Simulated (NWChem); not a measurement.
**C2H2F2 (vinylidene fluoride) at PBE/def2-SVP**

What is the vertical ionisation energy of C2H2F2 (vinylidene fluoride) at PBE/def2-SVP? 

The calculation is run with NWChem 7.3.0.

**What was measured.**

From NIST CCCBDB, for the gas: dipole moment 1.38 D.

The results are compared with them further down.

## (1) The structure to begin with

C2H2F2: 6 atoms, total charge 0, spin state singlet. As SMILES, `C=C(F)F`. The coordinates come from a PBE0-D4/def2-TZVP relaxation.

Bond lengths: C1–C2 1.315 Å, C2–F3 1.313 Å, C2–F4 1.313 Å, C1–H5 1.079 Å, C1–H6 1.079 Å. Angles: C1–C2–F3 125.2°, C1–C2–F4 125.2°, F3–C2–F4 109.6°, C2–C1–H5 119.7°, C2–C1–H6 119.7°, H5–C1–H6 120.6°.

## (2) The energy at PBE/def2-SVP

The input, mol.nw:

```
start mol
title "C2H2F2"
memory stack 880 mb heap 220 mb global 1100 mb

geometry units angstrom noautosym nocenter noautoz
  C       -0.115900       0.471000      -0.544400
  C        0.105000      -0.394600       0.420100
  F       -0.454900      -0.363600       1.607600
  F        0.919200      -1.422100       0.343000
  H        0.394200       0.360600      -1.488400
  H       -0.805600       1.284800      -0.384200
end

basis spherical bse
  * library def2-SVP
end

dft
  xc xpbe96 cpbe96
  grid lebedev 150 18
  convergence energy 1e-08
  maxiter 100
  mulliken
  noprint "final vectors analysis"
end

task dft energy
```

The run is started by

```sh
nwchem mol.nw > mol.out
```

Log:

```text
[...]
          Wavefunction type:  closed shell.
          No. of atoms     :     6
          No. of electrons :    32
[...]
          Charge           :     0
          Spin multiplicity:     1
[...]
          AO basis - number of functions:    66
[...]
              XC Information
              --------------
          PerdewBurkeErnzerhof Exchange Functional  1.000
            Perdew 1991 LDA Correlation Functional  1.000 local
           PerdewBurkeErnz. Correlation Functional  1.000 non-local
[...]
 d= 0,ls=0.0,diis     1   -276.4528675014 -3.95D+02  2.51D-02  1.05D+00     2.3
[...]
 d= 0,ls=0.0,diis    11   -276.5703951774 -5.02D-10  9.90D-08  7.64D-11    22.7
         Total DFT energy =     -276.570395177363
      One electron energy =     -616.077215737169
           Coulomb energy =      253.442668886865
    Exchange-Corr. energy =      -32.189048519583
 Nuclear repulsion energy =      118.253200192523
[...]
      Total Density - Mulliken Population Analysis
     ---------------------------------------------
    Atom       Charge   Shell Charges
 -----------   ------   -------------------------------------------------------
    1 C    6     6.15   1.98  0.88  0.24  2.15  0.88  0.02
    2 C    6     5.72   1.98  0.92  0.07  1.99  0.62  0.13
    3 F    9     9.12   1.99  1.14  0.75  3.35  1.87  0.01
    4 F    9     9.12   1.99  1.14  0.75  3.35  1.87  0.01
    5 H    1     0.95   0.73  0.19  0.03
    6 H    1     0.95   0.73  0.19  0.03
[...]
```

Wall time 23 s (1 thread of Intel Xeon 6975P-C (Granite Rapids), shared host); peak memory 0.14 GiB.

## (3) The doublet cation, same level

The input, struct.xyz:

```xyz
6

C     -0.115900     0.471000    -0.544400
C      0.105000    -0.394600     0.420100
F     -0.454900    -0.363600     1.607600
F      0.919200    -1.422100     0.343000
H      0.394200     0.360600    -1.488400
H     -0.805600     1.284800    -0.384200
```

The input, struct.nw:

```
start struct
memory total 2200 mb
charge 1

geometry units angstrom noautosym nocenter noautoz
   load format xyz struct.xyz
end

basis spherical bse
   * library def2-SVP
end

dft
   xc xpbe96 cpbe96
   mult 2
   grid lebedev 150 18
   convergence energy 1e-08
   iterations 100
   mulliken
   noprint "final vectors analysis"
end

task dft
```

The run is started by

```sh
nwchem struct.nw > struct.out
```

Log:

```text
[...]
          Wavefunction type:  spin polarized.
          No. of atoms     :     6
          No. of electrons :    31
[...]
          Charge           :     1
          Spin multiplicity:     2
[...]
          AO basis - number of functions:    66
[...]
              XC Information
              --------------
          PerdewBurkeErnzerhof Exchange Functional  1.000
            Perdew 1991 LDA Correlation Functional  1.000 local
           PerdewBurkeErnz. Correlation Functional  1.000 non-local
[...]
 d= 0,ls=0.0,diis     1   -275.9753265315 -3.94D+02  2.30D-02  5.60D-01     3.8
[...]
 d= 0,ls=0.0,diis    13   -276.1945642555 -4.68D-10  1.47D-07  5.19D-10    46.4
[...]
         Total DFT energy =     -276.194564255453
      One electron energy =     -606.261945068922
           Coulomb energy =      243.624538021064
    Exchange-Corr. energy =      -31.810357400119
 Nuclear repulsion energy =      118.253200192523
[...]
      Total Density - Mulliken Population Analysis
     ---------------------------------------------
    Atom       Charge   Shell Charges
 -----------   ------   -------------------------------------------------------
    1 C    6     5.89   1.99  0.96  0.26  2.05  0.61  0.02
    2 C    6     5.57   1.99  0.97  0.06  1.93  0.49  0.14
    3 F    9     8.96   1.99  1.17  0.74  3.30  1.74  0.01
    4 F    9     8.96   1.99  1.17  0.74  3.30  1.74  0.01
    5 H    1     0.81   0.70  0.08  0.03
    6 H    1     0.81   0.70  0.08  0.03
[...]
      <S2> =      0.7516 (Exact =     0.7500)
[...]
```

Run time: 47 s. Hardware: 1 thread of Intel Xeon 6975P-C (Granite Rapids), shared host; peak memory 0.14 GiB.

## (4) Outcome

At PBE/def2-SVP:

```
                                          quantity          value
                      singlet C2H2F2: total energy  -276.57040 Eh
                     singlet C2H2F2: dipole moment         0.84 D
                      doublet cation: total energy  -276.19456 Eh
                              doublet cation: ⟨S²⟩          0.752
vertical ionisation energy (to the doublet cation)      10.227 eV
```

What this shows: Removing an electron at fixed nuclei costs 10.23 eV (236 kcal/mol). Mulliken charges (singlet C2H2F2) run from -0.15 on C1 to +0.28 on C2; they depend strongly on the basis. At PBE/def2-SVP: The measured dipole moment is 1.38 D (NIST CCCBDB); the computed value is 0.54 D (39 %) too low.
